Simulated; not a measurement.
# AlN (triplet): correlated methods under varied settings at distance Al1–N2 = 3.357 Å, part 2 of 2

Gaussian basis; the settings change from run to run.

## 5. MRCISD+Q(relaxed)(6,4)/6-31G

File in.yaml:

```yaml
crystal:
  periodic: [false, false, false]
  atoms:
    - {symbol: Al, position_ang: [0.000000, 0.000000, 0.000000]}
    - {symbol: N, position_ang: [0.000000, 0.000000, 3.357000]}
basis:
  gaussian: {orbitals: 6-31G}
magnetization: {spin_polarized: false, initial_magnetization: 2}
correlation: {method: fic_mrcisd_q_relaxed, electrons: all, active_space: {window: {electrons: 6, orbitals: 4}}}
```

Run with:

```bash
$ dft run in.yaml --threads 1 --pin off --events-out ev --progress --plain --max-ram 2393MiB
```

Standard output:

```text
Functional definition: HF
  name "HF"
  cite "Fock, Z. Phys. 61, 126 (1930) doi:10.1007/BF01340294"
  parent pbe
  exchange = exact_x
  correlation = 0
270 factors; integrals over basis functions are off by at most 2.7e-4 eV
mean field evaluation 1: about -8056.7628 eV, gradient 1.7e1 eV
mean field evaluation 2: about -8056.7722 eV, gradient 1.7e1 eV
mean field evaluation 4: about -8042.5126 eV, gradient 3.9e1 eV
mean field evaluation 8: about -8057.2731 eV, gradient 9.8e0 eV
mean field evaluation 16: about -8058.6344 eV, gradient 4.4e-5 eV
mean field evaluation 32: about -8056.8345 eV, gradient 3.3e-6 eV
mean field evaluation 64: about -8057.1312 eV, gradient 9.8e-7 eV
mean field evaluation 96: about -8057.1396 eV, gradient 1.9e-1 eV
mean field evaluation 128: about -8054.3612 eV, gradient 1.6e1 eV
mean field evaluation 160: about -8057.5694 eV, gradient 1.6e-1 eV
mean field evaluation 192: about -8056.4691 eV, gradient 8.8e0 eV
mean field evaluation 224: about -8057.2204 eV, gradient 1.2e0 eV
mean field evaluation 256: about -8057.5687 eV, gradient 2.4e-1 eV
mean field evaluation 288: about -8058.5755 eV, gradient 1.6e0 eV
mean field -8058.63441210 eV, -296.1493523061 hartree, gradient 1.7e-6 eV, S^2 2.000000; 19 other end points of the search recorded, 0 dependent functions left out
reference -8058.63441210 eV, -296.1493523061 hartree; 11, 9 occupied and 11, 13 virtual orbitals, 270 factors
state -8058.63441210 eV, -296.1493523061 hartree
contracted CI cycle   1: correlation 0.00000000 eV, 0.0000000000 hartree, residual 1.32e1 eV
contracted CI cycle   2: correlation -3.14730409 eV, -0.1156612920 hartree, residual 3.79e0 eV
contracted CI cycle   3: correlation -3.57300122 eV, -0.1313053731 hartree, residual 1.97e0 eV
contracted CI cycle   4: correlation -3.67319763 eV, -0.1349875229 hartree, residual 8.85e-1 eV
contracted CI cycle   5: correlation -3.70032523 eV, -0.1359844440 hartree, residual 4.29e-1 eV
contracted CI cycle   6: correlation -3.70464577 eV, -0.1361432211 hartree, residual 1.83e-1 eV
contracted CI cycle   7: correlation -3.70523014 eV, -0.1361646963 hartree, residual 5.66e-2 eV
contracted CI cycle   8: correlation -3.70532801 eV, -0.1361682928 hartree, residual 2.81e-2 eV
contracted CI cycle   9: correlation -3.70535084 eV, -0.1361691318 hartree, residual 1.72e-2 eV
contracted CI cycle  10: correlation -3.70535754 eV, -0.1361693779 hartree, residual 6.64e-3 eV
contracted CI cycle  11: correlation -3.70535850 eV, -0.1361694132 hartree, residual 2.76e-3 eV
contracted CI cycle  12: correlation -3.70535864 eV, -0.1361694186 hartree, residual 1.00e-3 eV
contracted CI cycle  13: correlation -3.70535867 eV, -0.1361694194 hartree, residual 4.27e-4 eV
contracted CI cycle  14: correlation -3.70535867 eV, -0.1361694196 hartree, residual 1.35e-4 eV
state -8058.63441210 eV, -296.1493523061 hartree; corrected -8063.46850682 eV, -296.3270020103 hartree
state -8057.57224379 eV, -296.1103183406 hartree
contracted CI cycle   1: correlation 0.00000000 eV, 0.0000000000 hartree, residual 1.26e1 eV
contracted CI cycle   2: correlation -2.53984829 eV, -0.0933377032 hartree, residual 3.35e0 eV
contracted CI cycle   3: correlation -2.76049422 eV, -0.1014462915 hartree, residual 1.35e0 eV
contracted CI cycle   4: correlation -2.82113463 eV, -0.1036747853 hartree, residual 1.05e0 eV
contracted CI cycle   5: correlation -2.88247290 eV, -0.1059289254 hartree, residual 1.33e0 eV
contracted CI cycle   6: correlation -2.97559020 eV, -0.1093509230 hartree, residual 1.65e0 eV
contracted CI cycle   7: correlation -3.10450573 eV, -0.1140884814 hartree, residual 1.35e0 eV
contracted CI cycle   8: correlation -2.10135741 eV, -0.0772234604 hartree, residual 4.39e0 eV
contracted CI cycle   9: correlation -2.41526945 eV, -0.0887595153 hartree, residual 1.75e0 eV
contracted CI cycle  10: correlation -2.49140866 eV, -0.0915575795 hartree, residual 8.58e-1 eV
contracted CI cycle  11: correlation -2.51525587 eV, -0.0924339484 hartree, residual 7.54e-1 eV
contracted CI cycle  12: correlation -2.53819286 eV, -0.0932768672 hartree, residual 6.92e-1 eV
contracted CI cycle  13: correlation -2.55187876 eV, -0.0937798148 hartree, residual 5.01e-1 eV
contracted CI cycle  14: correlation -1.19960713 eV, -0.0440847489 hartree, residual 6.23e0 eV
contracted CI cycle  15: correlation -2.24507433 eV, -0.0825049598 hartree, residual 3.43e0 eV
contracted CI cycle  16: correlation -2.71030542 eV, -0.0996018872 hartree, residual 2.84e0 eV
contracted CI cycle  17: correlation -2.91532016 eV, -0.1071360399 hartree, residual 1.68e0 eV
contracted CI cycle  18: correlation -3.00885955 eV, -0.1105735491 hartree, residual 1.20e0 eV
contracted CI cycle  19: correlation -3.07100781 eV, -0.1128574554 hartree, residual 1.09e0 eV
contracted CI cycle  20: correlation -3.11543036 eV, -0.1144899542 hartree, residual 9.08e-1 eV
contracted CI cycle  21: correlation -3.17803656 eV, -0.1167906896 hartree, residual 1.01e0 eV
contracted CI cycle  22: correlation -2.18014824 eV, -0.0801189702 hartree, residual 3.58e0 eV
contracted CI cycle  23: correlation -2.38822708 eV, -0.0877657266 hartree, residual 1.26e0 eV
contracted CI cycle  24: correlation -2.45165162 eV, -0.0900965351 hartree, residual 1.09e0 eV
contracted CI cycle  25: correlation 1.70656375 eV, 0.0627150611 hartree, residual 1.62e1 eV
contracted CI cycle  26: correlation -2.22320667 eV, -0.0817013381 hartree, residual 4.80e0 eV
contracted CI cycle  27: correlation -2.73433677 eV, -0.1004850231 hartree, residual 1.78e0 eV
contracted CI cycle  28: correlation -2.84064301 eV, -0.1043917051 hartree, residual 1.19e0 eV
contracted CI cycle  29: correlation -2.92744990 eV, -0.1075817995 hartree, residual 1.31e0 eV
contracted CI cycle  30: correlation -3.04112867 eV, -0.1117594173 hartree, residual 1.31e0 eV
contracted CI cycle  31: correlation -3.11278243 eV, -0.1143926443 hartree, residual 9.62e-1 eV
contracted CI cycle  32: correlation -3.15036783 eV, -0.1157738823 hartree, residual 7.64e-1 eV
contracted CI cycle  33: correlation -3.20344777 eV, -0.1177245344 hartree, residual 1.18e0 eV
contracted CI cycle  34: correlation -2.35934871 eV, -0.0867044657 hartree, residual 2.47e0 eV
contracted CI cycle  35: correlation -2.48011667 eV, -0.0911426064 hartree, residual 9.31e-1 eV
contracted CI cycle  36: correlation -2.51643291 eV, -0.0924772039 hartree, residual 7.42e-1 eV
contracted CI cycle  37: correlation -2.53697569 eV, -0.0932321369 hartree, residual 5.36e-1 eV
contracted CI cycle  38: correlation -2.54826988 eV, -0.0936471906 hartree, residual 3.95e-1 eV
contracted CI cycle  39: correlation -2.55467092 eV, -0.0938824248 hartree, residual 3.35e-1 eV
contracted CI cycle  40: correlation -2.56211913 eV, -0.0941561414 hartree, residual 4.84e-1 eV
contracted CI cycle  41: correlation -2.60850642 eV, -0.0958608427 hartree, residual 1.71e0 eV
contracted CI cycle  42: correlation -2.53908985 eV, -0.0933098309 hartree, residual 7.34e-1 eV
contracted CI cycle  43: correlation -2.54832751 eV, -0.0936493086 hartree, residual 2.00e-1 eV
contracted CI cycle  44: correlation -2.54988689 eV, -0.0937066148 hartree, residual 1.20e-1 eV
contracted CI cycle  45: correlation -2.55030247 eV, -0.0937218872 hartree, residual 7.68e-2 eV
contracted CI cycle  46: correlation -2.55053689 eV, -0.0937305018 hartree, residual 6.94e-2 eV
contracted CI cycle  47: correlation -2.55073681 eV, -0.0937378489 hartree, residual 6.78e-2 eV
contracted CI cycle  48: correlation -2.55104877 eV, -0.0937493132 hartree, residual 8.93e-2 eV
contracted CI cycle  49: correlation -2.55198448 eV, -0.0937836999 hartree, residual 2.55e-1 eV
contracted CI cycle  50: correlation -2.54999238 eV, -0.0937104916 hartree, residual 1.96e-1 eV
contracted CI cycle  51: correlation -2.55061379 eV, -0.0937333280 hartree, residual 5.50e-2 eV
contracted CI cycle  52: correlation -2.55069232 eV, -0.0937362139 hartree, residual 2.87e-2 eV
contracted CI cycle  53: correlation -2.55071469 eV, -0.0937370360 hartree, residual 1.40e-2 eV
contracted CI cycle  54: correlation -2.55072094 eV, -0.0937372657 hartree, residual 9.14e-3 eV
contracted CI cycle  55: correlation -2.55072448 eV, -0.0937373958 hartree, residual 8.88e-3 eV
contracted CI cycle  56: correlation -2.55073179 eV, -0.0937376644 hartree, residual 1.85e-2 eV
contracted CI cycle  57: correlation -2.55066385 eV, -0.0937351676 hartree, residual 8.54e-2 eV
contracted CI cycle  58: correlation -2.55071360 eV, -0.0937369960 hartree, residual 1.36e-2 eV
contracted CI cycle  59: correlation -2.55071851 eV, -0.0937371762 hartree, residual 7.55e-3 eV
contracted CI cycle  60: correlation -2.55072052 eV, -0.0937372502 hartree, residual 5.23e-3 eV
contracted CI cycle  61: correlation -2.55072135 eV, -0.0937372808 hartree, residual 2.92e-3 eV
contracted CI cycle  62: correlation -2.55072156 eV, -0.0937372886 hartree, residual 1.63e-3 eV
contracted CI cycle  63: correlation -2.55072166 eV, -0.0937372920 hartree, residual 1.42e-3 eV
contracted CI cycle  64: correlation -2.55072178 eV, -0.0937372966 hartree, residual 2.45e-3 eV
contracted CI cycle  65: correlation -2.55072104 eV, -0.0937372692 hartree, residual 6.56e-3 eV
contracted CI cycle  66: correlation -2.55072147 eV, -0.0937372851 hartree, residual 1.37e-3 eV
contracted CI cycle  67: correlation -2.55072151 eV, -0.0937372867 hartree, residual 6.81e-4 eV
contracted CI cycle  68: correlation -2.55072153 eV, -0.0937372872 hartree, residual 4.54e-4 eV
contracted CI cycle  69: correlation -2.55072153 eV, -0.0937372875 hartree, residual 3.47e-4 eV
contracted CI cycle  70: correlation -2.55072154 eV, -0.0937372876 hartree, residual 2.45e-4 eV
contracted CI cycle  71: correlation -2.55072154 eV, -0.0937372877 hartree, residual 3.06e-4 eV
contracted CI cycle  72: correlation -2.55072155 eV, -0.0937372880 hartree, residual 6.00e-4 eV
contracted CI cycle  73: correlation -2.55072152 eV, -0.0937372870 hartree, residual 1.06e-3 eV
contracted CI cycle  74: correlation -2.55072154 eV, -0.0937372875 hartree, residual 2.96e-4 eV
contracted CI cycle  75: correlation -2.55072154 eV, -0.0937372875 hartree, residual 1.64e-4 eV
contracted CI cycle  76: correlation -2.55072154 eV, -0.0937372876 hartree, residual 1.07e-4 eV
contracted CI cycle  77: correlation -2.55072154 eV, -0.0937372876 hartree, residual 8.39e-5 eV
contracted CI cycle  78: correlation -2.55072154 eV, -0.0937372876 hartree, residual 5.14e-5 eV
state -8057.57224379 eV, -296.1103183406 hartree; corrected -8061.87761981 eV, -296.2685379910 hartree
state -8058.63441210 eV, -296.1493523061 hartree; corrected -8063.46850682 eV, -296.3270020103 hartree
WARN: 2 active orbitals are nearly empty or full. The corrections depend on them more than the energy does, and are more stable in an active space without them
Total energy: -8063.46850682 eV, -296.3270020103 hartree
```

It took 3.9 s on 1 thread of Arm Neoverse V1, shared host.

From the report: 2 determinants; active occupations 2.00, 2.00, 1.00, 1.00. The report marks this result as in doubt.

## 6. CCSDT on ROHF/6-31G*

File in.yaml:

```yaml
crystal:
  periodic: [false, false, false]
  atoms:
    - {symbol: Al, position_ang: [0.000000, 0.000000, 0.000000]}
    - {symbol: N, position_ang: [0.000000, 0.000000, 3.357000]}
basis:
  gaussian: {orbitals: "6-31G*", fitting: {mean_field: def2-universal-jkfit}}
magnetization: {spin_polarized: false, initial_magnetization: 2}
correlation: {method: ccsdt, electrons: outside_noble_gas}
```

Launched as before.

Standard output (excerpt; [...] marks lines left out):

```text
Functional definition: HF
  name "HF"
  cite "Fock, Z. Phys. 61, 126 (1930) doi:10.1007/BF01340294"
  parent pbe
[...]
205 factors; integrals over basis functions are off by at most 1.8e-2 eV
[...]
mean field -8058.72559319 eV, -296.1527031493 hartree, gradient 3.3e-7 eV, S^2 2.000000; 22 other end points of the search recorded, 0 dependent functions left out
[...]
determinant -8058.72559319 eV, -296.1527031493 hartree, with singles and doubles -8064.68869596 eV, -296.3718431340 hartree
determinant -8057.63016833 eV, -296.1124470284 hartree, with singles and doubles -8062.98028750 eV, -296.3090602813 hartree
determinant -8057.62404647 eV, -296.1122220539 hartree, with singles and doubles -8062.28053439 eV, -296.2833448287 hartree
determinant -8057.34123609 eV, -296.1018289642 hartree, with singles and doubles -8061.56470507 eV, -296.2570385866 hartree
[...]
determinant -8058.72559319 eV, -296.1527031493 hartree, with singles and doubles -8064.70759363 eV, -296.3725376108 hartree
determinant -8057.87731459 eV, -296.1215294857 hartree, with singles and doubles -8064.57386529 eV, -296.3676231848 hartree
determinant -8057.87731459 eV, -296.1215294857 hartree, with singles and doubles -8064.71662313 eV, -296.3728694389 hartree
unrestricted determinant -8061.14901334 eV, -296.2417621973 hartree, S^2 3.0091
6 core orbitals not correlated: weight in the atoms' cores, before any rotation towards them, 1.000 or more for the frozen orbitals, at most 0.000 for the correlated occupied ones
reference -8058.72559319 eV, -296.1527031493 hartree; 5, 3 occupied and 23, 25 virtual orbitals, 205 factors
second order -4.23156276 eV of doubles, -0.12370998 eV of singles
cycle   1  -4.86256271 eV  change   -6.5e-1 eV  update   1.5e-1
[...]
cycle  40  -6.22251127 eV  change    5.2e-7 eV  update   4.8e-7
WARN: these amplitudes may be one of several solutions (largest doubles amplitude 0.41, level shift 0.79 eV)
Total energy: -8064.94810446 eV, -296.3813762206 hartree
```

It took 6.5 s on 1 thread of Arm Neoverse V1, shared host.

From the report: correlation -6.2225 eV; T1 0.141; largest double amplitude 0.41. The report flags that the cluster equations may have other roots.

## 7. All runs side by side

Where basis and cores are those of an earlier FCI/6-31G run (-8062.9885 eV), and the state is the same kind, the miss against it is given. † marks a result that the program doubts.

```csv
level,correlated,functions,energy (eV),from FCI (meV),time
BCCD(T) on UHF/def2-SVPD,valence,44,-8062.0634,,12 s
"MRCISD+Q(relaxed)(6,4)/cc-pVDZ †",valence,32,-8065.5579,,2.9 s
CCSD(T)/6-31G (on B3LYP orbitals),outside noble gas,22,-8062.8986,89.9,2.7 s
"MRCISD+Q(relaxed)(6,4)/6-31G †",all,22,-8063.4685,,3.9 s
CCSDT on ROHF/6-31G* †,outside noble gas,34,-8064.9481,,6.5 s
```

## 8. Summary of results

What follows sums up all 2 parts.

```
quantity                                     value
    runs                                         5
quickest  CCSD(T)/6-31G (on B3LYP orbitals), 2.7 s
 slowest            BCCD(T) on UHF/def2-SVPD, 12 s
```

Total energies in different bases, with other cores or another treatment of relativity can't be set against each other. BCCD(T) on UHF/def2-SVPD took 4 times as long as CCSD(T)/6-31G (on B3LYP orbitals); the jobs differ in more than the method. Cores frozen from Kohn-Sham orbitals shift the total energy.
